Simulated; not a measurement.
In DFT-LDA with PAW potentials, SnS2 in the CdI2 type structure (P-3m1) relaxes to a = 3.632 Å, c = 5.701 Å. Sn has 6 nearest neighbours from 2.56 Å (octahedral); S has 3 nearest neighbours from 2.56 Å (trigonal pyramidal). Its formation energy from the elements is -0.43 eV/atom, with no fitted shifts.

The Kohn–Sham gap is 1.02 eV (indirect). HSE06 on the same cell gives 2.08 eV. Gap from LDA with spin–orbit coupling: 1.02 eV. The electron mass is 0.22, 0.36, 0.72 mₑ (principal values). The hole mass is 0.22, 3.9, 7.1 mₑ (principal values).

An equation-of-state fit gives a bulk modulus of 27.5 GPa. The relaxed-ion elastic constants in GPa are C11 = 134, C12 = 37.1, C13 = 16.7, C14 = -1.0, C33 = 29.7, C44 = 11.5. The elastic constants imply a Debye temperature near 266 K. Perturbation theory gives ε∞ = 9.43 (xx = yy), 7.88 (zz). Born charges are Sn +3.99, S -1.99 e. Bader charges are Sn +1.45, S -0.73 e.

Measured, for comparison: gap (eV) 2.18 [indirect; temperature not stated; as given in Joseph M. Gonzalez, Ivan I. Oleynik, Physical review. B. (2016), arXiv:1609.04381] against 1.02 (1.02 with spin–orbit coupling); HSE06 2.08; a (Å) 3.646 [room temperature; as given in arXiv:1803.05430] against 3.632; c (Å) 5.893 [room temperature; as given in arXiv:1803.05430] against 5.701. The calculation is for a static lattice.

Symmetry was held in the LDA relaxation. A crystal of weakly bound layers computed without a dispersion correction: the cell and the soft elastic constants depend strongly on that. The references are the lowest solids computed at this level, not always the standard phases. Spin–orbit coupling is left out wherever it is not named.

Potentials: the later of the program's two PAW sets.
